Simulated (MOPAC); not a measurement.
MOPAC input (PM6):

```
PM6 FORCE THERMO(298,298) PRECISE LET GEO-OK AUX(PRECISION=9) THREADS=1
ClF

F     0.00000000 1    0.00000000 1   -1.07190625 1
Cl    0.00000000 1    0.00000000 1    0.56700363 1
```

Output:

```
 *******************************************************************************
 **                                                                           **
 **                              MOPAC v23.2.5                                **
 **                                                                           **
 *******************************************************************************
 ** MOPAC's Digital Object Identifier: https://doi.org/10.5281/zenodo.6511958 **
 **                                                                           **
 ** Please cite the open-source release paper for use of this MOPAC version:  **
 ** J. E. Moussa and J. J. P. Stewart (2026)                                  **
 ** MOPAC: An open-source semiempirical molecular orbital program             **
 ** J. Open Source Softw., 11(119), 8025, https://doi.org/10.21105/joss.08025 **
 *******************************************************************************

                              PM6 CALCULATION RESULTS

 *******************************************************************************
 *  PM6        - The PM6 Hamiltonian to be used
 *  GEO-OK     - OVERRIDE INTERATOMIC DISTANCE AND OTHER SAFETY CHECKS
 *  LET        - OVERRIDE SOME SAFETY CHECKS
 *  PRECISE    - TIGHTER CRITERIA TO BE USED
 *  FORCE      - FORCE CALCULATION SPECIFIED
 *  AUX        - OUTPUT AUXILIARY INFORMATION
 *  THERMO     - THERMODYNAMIC QUANTITIES TO BE CALCULATED
 *******************************************************************************
PM6 FORCE THERMO(298,298) PRECISE LET GEO-OK AUX(PRECISION=9) THREADS=1
 ClF

   ATOM   CHEMICAL          X               Y               Z
  NUMBER   SYMBOL      (ANGSTROMS)     (ANGSTROMS)     (ANGSTROMS)

     1       F          0.00000000  *   0.00000000  *  -1.07190625  *
     2      Cl          0.00000000  *   0.00000000  *   0.56700363  *

          CARTESIAN COORDINATES

    NO.       ATOM           X           Y           Z

     1         F          0.0000      0.0000     -1.0719
     2        Cl          0.0000      0.0000      0.5670

 General Reference for PM6:
 "Optimization of Parameters for Semiempirical Methods V: Modification of NDDO Approximations
 and Application to 70 Elements", J. J. P. Stewart, J. Mol. Mod., 13, 1173-1213 (2007)
 URL: https://link.springer.com/article/10.1007/s00894-007-0233-4

           Empirical Formula: F Cl  =     2 atoms

      MOLECULAR POINT GROUP   :   C*v

      RHF CALCULATION, NO. OF DOUBLY OCCUPIED LEVELS = 7

          HEAT OF FORMATION =     -16.740893 KCALS/MOLE

          CARTESIAN COORDINATE DERIVATIVES

   NUMBER  ATOM         X            Y            Z

     1       F     -0.000069     0.000000     0.000000
     2      Cl      0.000069     0.000000     0.000000

 DIPOLE           X         Y         Z       TOTAL
 POINT-CHG.    -0.017     0.000     0.000     0.017
 HYBRID        -0.079    -0.000    -0.000     0.079
 SUM           -0.097    -0.000     0.000     0.097

          GRADIENT NORM =   0.00010

          MOLECULAR WEIGHT =   54.45

          ROTATIONAL CONSTANTS IN CM(-1)

          A =    0.00000000   B =    0.50737070   C =    0.50737070

           PRINCIPAL MOMENTS OF INERTIA IN UNITS OF 10**(-40)*GRAM-CM**2

          A =        0.0000   B =       55.1722   C =       55.1722

          ORIENTATION OF MOLECULE IN FORCE CALCULATION

    NO.       ATOM         X         Y         Z

     1          F      -1.0671    0.0000    0.0000
     2         Cl       0.5718    0.0000   -0.0000

    FIRST DERIVATIVES WILL BE USED IN THE CALCULATION OF SECOND DERIVATIVES

    FOR POINT-GROUP C*v  THERE ARE  84 UNIQUE SYMMETRY FUNCTIONS.

(To convert to Hartree/Bohr^2, multiply by (10^(-21) x N x a0^2)/(4.184 x 627.51) =  0.0642)

           FORCE MATRIX IN MILLIDYNES/ANGSTROM

                  F  1      Cl  2
 ------------------------------
     F    1   5.414308
    Cl    2   5.414576   5.414843

          HEAT OF FORMATION =     -16.740893 KCALS/MOLE

          ZERO POINT ENERGY       1.232 KCAL/MOL

           NORMAL COORDINATE ANALYSIS (Total motion = 1 Angstrom)

   Root No.       1

                 1 Sig

                 861.9

           1    0.6511
           2   -0.0000
           3   -0.0000
           4   -0.3489
           5    0.0000
           6    0.0000

           MASS-WEIGHTED COORDINATE ANALYSIS (NORMAL COORDINATES)

   Root No.       1

                 1 Sig

                 861.9

           1    0.8069
           2   -0.0000
           3   -0.0000
           4   -0.5907
           5    0.0000
           6    0.0000

          DESCRIPTION OF VIBRATIONS

 VIBRATION          1    1Sig        ATOM PAIR     ENERGY CONTRIBUTION    RADIAL
 FREQUENCY           861.94         F 1 -- Cl2        +100.0% (100.0%)    100.0%
 TRANSITION DIPOLE   0.8602
 TRAVEL (Ang.)       0.0795
 REDUCED MASS       12.3698
 EFFECTIVE MASS     24.1612
 FORCE CONSTANT      5.4146

      SYMMETRY NUMBER FOR POINT-GROUP C*v =  1

          SYSTEM IS A GROUND STATE

 ClF

          MOLECULE IS LINEAR

          THERE ARE  1 GENUINE VIBRATIONS IN THIS SYSTEM
          THIS THERMODYNAMICS CALCULATION IS LIMITED TO
          MOLECULES WHICH HAVE NO INTERNAL ROTATIONS

                    CALCULATED THERMODYNAMIC PROPERTIES
                                          *
   TEMP. (K)   PARTITION FUNCTION   H.O.F.    ENTHALPY  HEAT CAPACITY ENTROPY
                                   KCAL/MOL   CAL/MOLE    CAL/K/MOL  CAL/K/MOL

 298.00  VIB.     0.1016D+01                    39.0123     0.5534     0.1621
         ROT.     0.4082D+03                   592.1869     1.9872    13.9339
         INT.     0.4147D+03                   631.1991     2.5406    14.0960
         TRA.     0.3885D+27                  1480.4672     4.9680    37.9038
         TOT.                      -16.741    2111.6663     7.5086    51.9999

   *: NOTE: HEATS OF FORMATION ARE RELATIVE TO THE
            ELEMENTS IN THEIR STANDARD STATE AT 298K
              (=  Standard Enthalpy of Formation).

            Hvib:  Zero-point energy is not included.
                   frequencies of less than zero cm-1 are not included.
            Hrot = (3/2)RT
            Htra = (3/2)RT + pV = (5/2)RT

            Heat capacity is Cp, not Cv

          For more information, see: HTTP://OpenMOPAC.net/Manual/thermochemistry.html

           FORCE CONSTANT IN CARTESIAN COORDINATES (Millidynes/A)

    ATOM   CHEMICAL       X               Y               Z
   NUMBER   SYMBOL  FORCE CONSTANT  FORCE CONSTANT  FORCE CONSTANT

      1       F        5.414575        0.001188        0.001188
      2      Cl        5.414575        0.001188        0.001188

 **********************
 *                    *
 * JOB ENDED NORMALLY *
 *                    *
 **********************

 == MOPAC DONE ==
```
